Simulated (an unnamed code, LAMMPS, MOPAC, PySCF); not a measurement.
## Diamond-structure Si, lattice constant a

Reference value: 5.421 Å (measured, static lattice: zero-point anharmonic expansion removed; as tabulated in Mejia-Rodriguez and Trickey (2018), arXiv:1807.09216).

```tsv
level (code)	value (Å)	error (%)
EDIP Si.edip (LAMMPS)	5.430	+0.17
PM7 semi-empirical Hartree-Fock (MOPAC)	5.267	-2.84
LDA (unnamed code)	5.402	-0.35
PBE (unnamed code)	5.470	+0.90
PBE-D3(BJ) (unnamed code)	5.421	0.00
r²SCANh (unnamed code)	5.437	+0.30
MP2 (PySCF)	5.403 ± 0.02	-0.33
```

Once the reference is moved by up to 0.11 % (a margin picked here for doubts on the reference and the settings) and values within 0.10 % count as equal, the nearest by the printed central values can be PBE-D3(BJ) (0.00 %) or EDIP Si.edip (+0.17 %). MP2 can't be ruled out either, since its bar of ± 0.02 Å takes in the reference. Farthest off among them: PM7 semi-empirical Hartree-Fock (MOPAC) (-2.84 %). Within 2 %: EDIP Si.edip, LDA, PBE, PBE-D3(BJ), r²SCANh, MP2.

A ± on a computed value is a rough bar: the spread of its extrapolation, a floor set from checks against published values, or a statistical error. PM7 semi-empirical Hartree-Fock (MOPAC): the method was fitted mainly to molecules. PM7 semi-empirical Hartree-Fock (MOPAC): the run uses a supercell at the zone centre in place of a k mesh. Cutoffs and k meshes differ between the levels. The unnamed code's density-functional and Hartree–Fock values are scalar-relativistic unless marked +SOC, with PAW data made under PBE.

Empirical potentials (EDIP Si.edip) are fitted to chosen data: where that held the value shown, agreement is built in, and what lay outside the fit can be far off.

Differences are worked out from the printed values.

The unnamed code is an electronic-structure program.
